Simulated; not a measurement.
# BPH₃ (doublet): one geometry, many settings

Aim: run BPH₃ (doublet) at one geometry under a spread of methods and options, and see what each costs and gives.

Computed with an electronic-structure code, Gaussian basis. Level: the settings change from run to run.

17 further runs of the same task are left out: 10 that didn't finish, 7 set aside as unsound or not needed.

## 1. The geometry

The geometry is a PBE0/def2-TZVP stationary point (not a proven minimum).

5 atoms, charge 0, spin multiplicity 2.

Atoms are counted from 1 here; the program's logs count them from 0.

Bond lengths: B1–P2 1.817 Å, B1–H3 1.187 Å, P2–H4 1.416 Å, P2–H5 1.410 Å. Angles: P2–B1–H3 136.1°, B1–P2–H4 108.9°, B1–P2–H5 105.9°, H4–P2–H5 100.2°.

Geometry (Å):

```xyz
5
charge 0, multiplicity 2
B     0.09999    0.15997    1.32483
P    -0.07997   -0.03348   -0.47310
H     0.03399   -0.55207    2.27195
H     0.68559   -1.14885   -0.89241
H     0.66546    1.01385   -1.05122
```

## 2. MP2 on ROHF/6-31G

in.yaml

```yaml
crystal:
  periodic: [false, false, false]
  atoms:
    - {symbol: B, position_ang: [0.099987, 0.159970, 1.324829]}
    - {symbol: P, position_ang: [-0.079971, -0.033477, -0.473099]}
    - {symbol: H, position_ang: [0.033993, -0.552065, 2.271946]}
    - {symbol: H, position_ang: [0.685590, -1.148850, -0.892407]}
    - {symbol: H, position_ang: [0.665456, 1.013847, -1.051220]}
basis:
  gaussian: {orbitals: 6-31G}
magnetization: {spin_polarized: false, initial_magnetization: 1}
correlation: {method: mp2, electrons: all}
accuracy: high
```

On the command line:

```
$ dft run in.yaml --threads 1 --pin off --events-out ev --progress --plain --max-ram 2393MiB
```

Standard output:

```text
Functional definition: HF
  name "HF"
  cite "Fock, Z. Phys. 61, 126 (1930) doi:10.1007/BF01340294"
  parent pbe
  exchange = exact_x
  correlation = 0
664 factors; integrals over basis functions are off by at most 3.9e-9 eV
mean field evaluation 1: about -9985.7540 eV, gradient 1.1e1 eV
mean field evaluation 2: about -9985.7556 eV, gradient 1.1e1 eV
mean field evaluation 4: about -9986.8083 eV, gradient 7.5e-1 eV
mean field evaluation 8: about -9986.8131 eV, gradient 1.4e-3 eV
mean field -9986.81312868 eV, -367.0086131741 hartree, gradient 2.1e-8 eV, S^2 0.750000; 0 other end points of the search recorded, 0 dependent functions left out
mean field evaluation 16: about -9986.8224 eV, gradient 1.0e0 eV
reference -9986.81312868 eV, -367.0086131741 hartree; 12, 11 occupied and 16, 17 virtual orbitals, 664 factors
second order -2.77862986 eV of doubles, -0.01604945 eV of singles
Total energy: -9989.60780800 eV, -367.1113157445 hartree
```

It took 1.6 s on 1 thread of Intel Xeon at 2.50GHz, shared host.

## 3. MP2 on UHF/cc-pVDZ

Changes to in.yaml since step 2:

```diff
@@ -9,5 +9,6 @@
 basis:
-  gaussian: {orbitals: 6-31G}
-magnetization: {spin_polarized: false, initial_magnetization: 1}
-correlation: {method: mp2, electrons: all}
+  gaussian: {orbitals: cc-pVDZ}
+magnetization: {spin_polarized: true, initial_magnetization: 1}
+correlation: {method: mp2, electrons: outside_noble_gas}
 accuracy: high
+scf: {lower_state_search: full}
```

Same command.

Standard output:

```text
Functional definition: HF
  name "HF"
  cite "Fock, Z. Phys. 61, 126 (1930) doi:10.1007/BF01340294"
  parent pbe
  exchange = exact_x
  correlation = 0
1053 factors; integrals over basis functions are off by at most 3.5e-9 eV
mean field evaluation 1: about -9987.6918 eV, gradient 9.3e0 eV
mean field evaluation 2: about -9987.7271 eV, gradient 9.3e0 eV
mean field evaluation 4: about -9988.9636 eV, gradient 9.8e-1 eV
mean field evaluation 8: about -9988.9905 eV, gradient 9.5e-2 eV
mean field evaluation 16: about -9988.9912 eV, gradient 3.1e-7 eV
mean field evaluation 32: about -9988.9268 eV, gradient 6.2e-1 eV
mean field -9988.99119985 eV, -367.0886558132 hartree, gradient 2.6e-8 eV, S^2 0.760341; 4 other end points of the search recorded, 0 dependent functions left out
6 core orbitals not correlated: weight in the atoms' cores, before any rotation towards them, 1.000 or more for the frozen orbitals, at most 0.000 for the correlated occupied ones
reference -9988.99119985 eV, -367.0886558132 hartree; 6, 5 occupied and 35, 36 virtual orbitals, 1053 factors
second order -5.08631175 eV of doubles, -0.00000000 eV of singles
Total energy: -9994.07751160 eV, -367.2755743223 hartree
```

It took 3.9 s on 1 thread of Intel Xeon at 2.50GHz, shared host.

From the report: ⟨S²⟩ of the determinant 0.760 (pure doublet: 0.75).

## 4. CASSCF(5,4)/def2-SVP

Changes to in.yaml since step 3:

```diff
@@ -9,6 +9,6 @@
 basis:
-  gaussian: {orbitals: cc-pVDZ}
-magnetization: {spin_polarized: true, initial_magnetization: 1}
-correlation: {method: mp2, electrons: outside_noble_gas}
-accuracy: high
-scf: {lower_state_search: full}
+  gaussian: {orbitals: def2-SVP}
+magnetization: {spin_polarized: false, initial_magnetization: 1}
+correlation: {active_space: {window: {electrons: 5, orbitals: 4}, states: [{multiplicity: 2, weights: [0.5, 1]}, {multiplicity: 4, weights: [1]}], root: 1}}
+scf: {lower_state_search: off}
+output: {forces: true}
```

Launched as before.

Standard output:

```text
Functional definition: HF
  name "HF"
  cite "Fock, Z. Phys. 61, 126 (1930) doi:10.1007/BF01340294"
  parent pbe
  exchange = exact_x
  correlation = 0
these checks for a lower state are left out or cut short: stability, starts, cluster_reference, orbital_swaps, neighbouring_geometries, increment
823 factors; integrals over basis functions are off by at most 1.7e-7 eV
mean field evaluation 1: about -9984.2284 eV, gradient 1.2e1 eV
mean field evaluation 2: about -9984.2471 eV, gradient 1.2e1 eV
mean field evaluation 4: about -9985.4232 eV, gradient 9.0e-1 eV
mean field evaluation 8: about -9985.4337 eV, gradient 1.1e-1 eV
mean field -9985.43388246 eV, -366.9579268103 hartree, gradient 5.4e-6 eV, S^2 0.750000; 0 other end points of the search recorded, 0 dependent functions left out
reference -9985.43388246 eV, -366.9579268103 hartree; 12, 11 occupied and 35, 36 virtual orbitals, 823 factors
state -9985.41995292 eV, -366.9574149089 hartree
state -9983.65376827 eV, -366.8925088204 hartree
state -9982.06541702 eV, -366.8341379886 hartree
the calculation of the forces begins
Total energy: -9983.65376827 eV, -366.8925088204 hartree
Atom 0 at     0.099987     0.159970     1.324829 Å, force     1.084333    -1.931779     1.706992 eV/Å
Atom 1 at    -0.079971    -0.033477    -0.473099 Å, force    -1.752663     0.827992    -3.171818 eV/Å
Atom 2 at     0.033993    -0.552065     2.271946 Å, force    -0.207382     0.992060     0.693881 eV/Å
Atom 3 at     0.685590    -1.148850    -0.892407 Å, force     0.638455     0.246945     0.718144 eV/Å
Atom 4 at     0.665456     1.013847    -1.051220 Å, force     0.237257    -0.135217     0.052800 eV/Å
Dipole moment:     0.162160     0.116116     0.087804 e Å
Checks for a lower state left out: stability, starts, cluster_reference, orbital_swaps, neighbouring_geometries, increment
```

It took 2.9 s on 1 thread of Intel Xeon at 2.50GHz, shared host.

From the report: 24 determinants; active occupations (of the averaged states) 1.99, 1.59, 0.81, 0.62.

## 5. BCCD/6-31G*

Changes to in.yaml since step 4:

```diff
@@ -9,6 +9,7 @@
 basis:
-  gaussian: {orbitals: def2-SVP}
+  gaussian: {orbitals: "6-31G*"}
 magnetization: {spin_polarized: false, initial_magnetization: 1}
-correlation: {active_space: {window: {electrons: 5, orbitals: 4}, states: [{multiplicity: 2, weights: [0.5, 1]}, {multiplicity: 4, weights: [1]}], root: 1}}
-scf: {lower_state_search: off}
+hamiltonian: {xc: {name: r2SCAN}}
+correlation: {method: bccd, electrons: outside_noble_gas}
+scf: {lower_state_search: full}
 output: {forces: true}
```

Same command.

Standard output:

```text
Functional definition: r2SCAN
  name "r2SCAN"
  cite "Furness, Kaplan, Ning, Perdew & Sun, J. Phys. Chem. Lett. 11, 8208 (2020) doi:10.1021/acs.jpclett.0c02405"
  cite "Furness, Kaplan, Ning, Perdew & Sun, J. Phys. Chem. Lett. 11, 9248 (2020) doi:10.1021/acs.jpclett.0c03077"
  parent r2scan
  parameter k0 = 0.174
  parameter k1 = 0.065
  parameter a1 = 4.9479
  exchange = r2scan_x(k0 = k0, k1 = k1, a1 = a1)
  correlation = r2scan_c
402 factors; integrals over basis functions are off by at most 7.0e-4 eV
mean field evaluation 1: about -10008.7133 eV, gradient 1.2e1 eV
mean field evaluation 2: about -10008.7052 eV, gradient 1.2e1 eV
mean field evaluation 4: about -10009.3227 eV, gradient 3.3e0 eV
mean field evaluation 8: about -10009.3744 eV, gradient 5.8e-2 eV
mean field evaluation 16: about -10009.3744 eV, gradient 1.1e-5 eV
mean field evaluation 32: about -10009.2870 eV, gradient 4.5e0 eV
mean field evaluation 64: about -10009.3744 eV, gradient 3.5e-5 eV
mean field evaluation 96: about -10009.3744 eV, gradient 1.6e-2 eV
mean field evaluation 128: about -10006.9685 eV, gradient 2.3e1 eV
mean field -10009.37441275 eV, -367.8377250709 hartree, gradient 2.6e-6 eV, S^2 0.750000; 6 other end points of the search recorded, 0 dependent functions left out
mean field evaluation 160: about -9988.1895 eV, gradient 1.9e0 eV
6 core orbitals not correlated: weight in the atoms' cores, before any rotation towards them, 1.000 or more for the frozen orbitals, at most 0.000 for the correlated occupied ones
reference -9987.92163595 eV, -367.0493500649 hartree; 6, 5 occupied and 28, 29 virtual orbitals, 402 factors
second order -4.68581760 eV of doubles, -0.22966722 eV of singles
cycle   1  -5.36442320 eV  change   -4.5e-1 eV  update   7.1e-2
cycle   2  -5.54204363 eV  change   -1.8e-1 eV  update   2.4e-2
cycle   3  -5.60889551 eV  change   -6.7e-2 eV  update   1.1e-2
cycle   4  -5.61278704 eV  change   -3.9e-3 eV  update   3.8e-3
cycle   5  -5.61160209 eV  change    1.2e-3 eV  update   2.0e-3
cycle   6  -5.61136124 eV  change    2.4e-4 eV  update   9.2e-4
cycle   7  -5.61140046 eV  change   -3.9e-5 eV  update   3.5e-4
cycle   8  -5.61139148 eV  change    9.0e-6 eV  update   1.7e-4
cycle   9  -5.61135933 eV  change    3.2e-5 eV  update   1.2e-4
cycle  10  -5.61135817 eV  change    1.2e-6 eV  update   7.7e-5
cycle  11  -5.61136486 eV  change   -6.7e-6 eV  update   4.1e-5
cycle  12  -5.61136879 eV  change   -3.9e-6 eV  update   1.8e-5
cycle  13  -5.61136198 eV  change    6.8e-6 eV  update   8.8e-6
cycle  14  -5.61136026 eV  change    1.7e-6 eV  update   4.2e-6
cycle  15  -5.61136015 eV  change    1.1e-7 eV  update   2.0e-6
cycle  16  -5.61136066 eV  change   -5.1e-7 eV  update   9.5e-7
cycle  17  -5.61136114 eV  change   -4.8e-7 eV  update   4.3e-7
the calculation of the forces begins
Total energy: -9993.53299709 eV, -367.2555637832 hartree
Atom 0 at     0.099987     0.159970     1.324829 Å, force     0.060366     0.227786     0.430921 eV/Å
Atom 1 at    -0.079971    -0.033477    -0.473099 Å, force    -0.084792    -0.119472    -0.403250 eV/Å
Atom 2 at     0.033993    -0.552065     2.271946 Å, force    -0.011002    -0.111187    -0.004864 eV/Å
Atom 3 at     0.685590    -1.148850    -0.892407 Å, force     0.011663    -0.059445    -0.014440 eV/Å
Atom 4 at     0.665456     1.013847    -1.051220 Å, force     0.023766     0.062318    -0.008367 eV/Å
Dipole moment:     0.164767    -0.079759    -0.106660 e Å
```

It took 25 s on 1 thread of Intel Xeon at 2.50GHz, shared host.

From the report: correlation -5.6114 eV; largest double amplitude 0.07.

## 6. MP2 on UHF/def2-mTZVP

in.yaml

```yaml
crystal:
  periodic: [false, false, false]
  atoms:
    - {symbol: B, position_ang: [0.099987, 0.159970, 1.324829]}
    - {symbol: P, position_ang: [-0.079971, -0.033477, -0.473099]}
    - {symbol: H, position_ang: [0.033993, -0.552065, 2.271946]}
    - {symbol: H, position_ang: [0.685590, -1.148850, -0.892407]}
    - {symbol: H, position_ang: [0.665456, 1.013847, -1.051220]}
basis:
  gaussian: {orbitals: def2-mTZVP}
magnetization: {spin_polarized: true, initial_magnetization: 1}
hamiltonian: {pseudopotentials: {relativity: none}}
correlation: {method: mp2, electrons: all}
```

Same command.

Standard output:

```text
Functional definition: HF
  name "HF"
  cite "Fock, Z. Phys. 61, 126 (1930) doi:10.1007/BF01340294"
  parent pbe
  exchange = exact_x
  correlation = 0
459 factors; integrals over basis functions are off by at most 1.1e-3 eV
mean field evaluation 1: about -9987.6588 eV, gradient 9.7e0 eV
mean field evaluation 2: about -9987.6631 eV, gradient 9.7e0 eV
mean field evaluation 4: about -9989.0044 eV, gradient 1.2e0 eV
mean field evaluation 8: about -9989.0379 eV, gradient 5.8e-3 eV
mean field evaluation 16: about -9989.0329 eV, gradient 5.4e-1 eV
mean field -9989.03791860 eV, -367.0903726953 hartree, gradient 1.1e-6 eV, S^2 0.759768; 2 other end points of the search recorded, 0 dependent functions left out
reference -9989.03791860 eV, -367.0903726953 hartree; 12, 11 occupied and 38, 39 virtual orbitals, 459 factors
second order -5.70655691 eV of doubles, -0.00000000 eV of singles
Total energy: -9994.74447551 eV, -367.3000847938 hartree
```

Wall time 1.8 s (1 thread of Intel Xeon at 2.50GHz, shared host).

From the report: ⟨S²⟩ of the determinant 0.760 (pure doublet: 0.75).

## 7. BCCD(T) on UHF/cc-pVDZ

Changes to in.yaml since step 6:

```diff
@@ -9,5 +9,6 @@
 basis:
-  gaussian: {orbitals: def2-mTZVP}
+  gaussian: {orbitals: cc-pVDZ}
 magnetization: {spin_polarized: true, initial_magnetization: 1}
-hamiltonian: {pseudopotentials: {relativity: none}}
-correlation: {method: mp2, electrons: all}
+correlation: {method: bccd_t, electrons: outside_noble_gas}
+accuracy: high
+output: {forces: true}
```

Same command.

Standard output:

```text
Functional definition: HF
  name "HF"
  cite "Fock, Z. Phys. 61, 126 (1930) doi:10.1007/BF01340294"
  parent pbe
  exchange = exact_x
  correlation = 0
1053 factors; integrals over basis functions are off by at most 3.5e-9 eV
mean field evaluation 1: about -9987.6918 eV, gradient 9.3e0 eV
mean field evaluation 2: about -9987.7271 eV, gradient 9.3e0 eV
mean field evaluation 4: about -9988.9636 eV, gradient 9.8e-1 eV
mean field evaluation 8: about -9988.9905 eV, gradient 9.5e-2 eV
mean field evaluation 16: about -9988.9912 eV, gradient 3.1e-7 eV
mean field evaluation 32: about -9988.8425 eV, gradient 1.8e0 eV
mean field evaluation 64: about -9985.2913 eV, gradient 5.7e-1 eV
mean field evaluation 96: about -9987.3435 eV, gradient 2.0e-2 eV
mean field evaluation 128: about -9984.7838 eV, gradient 1.7e-3 eV
mean field -9988.99119985 eV, -367.0886558132 hartree, gradient 2.6e-8 eV, S^2 0.760341; 3 other end points of the search recorded, 0 dependent functions left out
determinant -9988.99119985 eV, -367.0886558132 hartree, with singles and doubles -9995.09598307 eV, -367.3130024583 hartree
determinant -9987.34350080 eV, -367.0281039900 hartree, with singles and doubles -9993.45760252 eV, -367.2527930836 hartree
6 core orbitals not correlated: weight in the atoms' cores, before any rotation towards them, 1.000 or more for the frozen orbitals, at most 0.000 for the correlated occupied ones
reference -9988.99119985 eV, -367.0886558132 hartree; 6, 5 occupied and 35, 36 virtual orbitals, 1053 factors
second order -5.08631175 eV of doubles, -0.00000000 eV of singles
cycle   1  -6.09470469 eV  change    1.0e-2 eV  update   7.5e-3
cycle   2  -6.09377393 eV  change    9.3e-4 eV  update   1.9e-3
cycle   3  -6.09338012 eV  change    3.9e-4 eV  update   1.2e-3
cycle   4  -6.09309373 eV  change    2.9e-4 eV  update   8.1e-4
cycle   5  -6.09347302 eV  change   -3.8e-4 eV  update   5.3e-4
cycle   6  -6.09346171 eV  change    1.1e-5 eV  update   2.9e-4
cycle   7  -6.09347650 eV  change   -1.5e-5 eV  update   1.6e-4
cycle   8  -6.09346685 eV  change    9.7e-6 eV  update   8.3e-5
cycle   9  -6.09344753 eV  change    1.9e-5 eV  update   3.7e-5
cycle  10  -6.09344583 eV  change    1.7e-6 eV  update   1.8e-5
cycle  11  -6.09344707 eV  change   -1.2e-6 eV  update   7.9e-6
cycle  12  -6.09344777 eV  change   -6.9e-7 eV  update   3.0e-6
cycle  13  -6.09344781 eV  change   -3.9e-8 eV  update   1.0e-6
cycle  14  -6.09344777 eV  change    3.6e-8 eV  update   4.8e-7
cycle  15  -6.09344778 eV  change   -9.4e-9 eV  update   1.9e-7
cycle  16  -6.09344775 eV  change    2.5e-8 eV  update   9.6e-8
cycle  17  -6.09344778 eV  change   -2.6e-8 eV  update   6.2e-8
cycle  18  -6.09344778 eV  change   -3.1e-9 eV  update   4.6e-8
cycle  19  -6.09344777 eV  change    1.4e-8 eV  update   3.3e-8
cycle  20  -6.09344777 eV  change  -1.8e-10 eV  update   2.9e-8
cycle  21  -6.09344769 eV  change    7.4e-8 eV  update   9.1e-8
cycle  22  -6.09344770 eV  change   -1.2e-9 eV  update   3.4e-8
cycle  23  -6.09344770 eV  change   8.4e-11 eV  update   1.7e-8
cycle  24  -6.09344770 eV  change   -1.5e-9 eV  update   1.1e-8
cycle  25  -6.09344770 eV  change    1.0e-9 eV  update   6.2e-9
cycle  26  -6.09344770 eV  change  -2.0e-10 eV  update   3.7e-9
cycle  27  -6.09344770 eV  change  -1.6e-10 eV  update   1.5e-9
cycle  28  -6.09344770 eV  change   2.1e-11 eV  update  7.2e-10
perturbative correction -0.20141683 eV, -0.0074019319 hartree
the calculation of the forces begins
Total energy: -9995.28606438 eV, -367.3199878177 hartree
Atom 0 at     0.099987     0.159970     1.324829 Å, force     0.115692     0.427716     0.520278 eV/Å
Atom 1 at    -0.079971    -0.033477    -0.473099 Å, force    -0.275584    -0.127730    -0.667012 eV/Å
Atom 2 at     0.033993    -0.552065     2.271946 Å, force    -0.033568    -0.294789     0.289152 eV/Å
Atom 3 at     0.685590    -1.148850    -0.892407 Å, force     0.095354    -0.164886    -0.062456 eV/Å
Atom 4 at     0.665456     1.013847    -1.051220 Å, force     0.098106     0.159689    -0.079961 eV/Å
Dipole moment:     0.131875    -0.096528    -0.161839 e Å
```

Run time: 38 s. Hardware: 1 thread of Intel Xeon at 2.50GHz, shared host; peak memory 0.37 GiB.

From the report: ⟨S²⟩ of the determinant 0.760 (pure doublet: 0.75); correlation -6.2949 eV; largest double amplitude 0.07.

## 8. MP2 on ROHF/cc-pVDZ

Changes to in.yaml since step 7:

```diff
@@ -10,5 +10,4 @@
   gaussian: {orbitals: cc-pVDZ}
-magnetization: {spin_polarized: true, initial_magnetization: 1}
-correlation: {method: bccd_t, electrons: outside_noble_gas}
-accuracy: high
+magnetization: {spin_polarized: false, initial_magnetization: 1}
+correlation: {method: mp2, electrons: outside_noble_gas}
 output: {forces: true}
```

Same command.

Standard output:

```text
Functional definition: HF
  name "HF"
  cite "Fock, Z. Phys. 61, 126 (1930) doi:10.1007/BF01340294"
  parent pbe
  exchange = exact_x
  correlation = 0
453 factors; integrals over basis functions are off by at most 1.1e-3 eV
mean field evaluation 1: about -9987.7026 eV, gradient 1.2e1 eV
mean field evaluation 2: about -9987.7397 eV, gradient 1.2e1 eV
mean field evaluation 4: about -9988.9201 eV, gradient 8.6e-1 eV
mean field evaluation 8: about -9988.9299 eV, gradient 2.9e-1 eV
mean field -9988.93122575 eV, -367.0864518056 hartree, gradient 2.0e-6 eV, S^2 0.750000; 0 other end points of the search recorded, 0 dependent functions left out
mean field evaluation 16: about -9987.7267 eV, gradient 9.3e0 eV
mean field evaluation 32: about -9988.8405 eV, gradient 1.9e0 eV
6 core orbitals not correlated: weight in the atoms' cores, before any rotation towards them, 1.000 or more for the frozen orbitals, at most 0.000 for the correlated occupied ones
reference -9988.93122575 eV, -367.0864518056 hartree; 6, 5 occupied and 35, 36 virtual orbitals, 453 factors
second order -5.10549134 eV of doubles, -0.03434526 eV of singles
the calculation of the forces begins
Total energy: -9994.07106234 eV, -367.2753373165 hartree
Atom 0 at     0.099987     0.159970     1.324829 Å, force     0.091791     0.370503     0.497749 eV/Å
Atom 1 at    -0.079971    -0.033477    -0.473099 Å, force    -0.100909    -0.144265    -0.683523 eV/Å
Atom 2 at     0.033993    -0.552065     2.271946 Å, force    -0.013434    -0.239836     0.179138 eV/Å
Atom 3 at     0.685590    -1.148850    -0.892407 Å, force    -0.000006    -0.055740     0.008913 eV/Å
Atom 4 at     0.665456     1.013847    -1.051220 Å, force     0.022558     0.069338    -0.002276 eV/Å
Dipole moment:     0.143869    -0.096202    -0.143815 e Å
```

It took 3.5 s on 1 thread of Intel Xeon at 2.50GHz, shared host.

(Continued in part 2 of 2.)
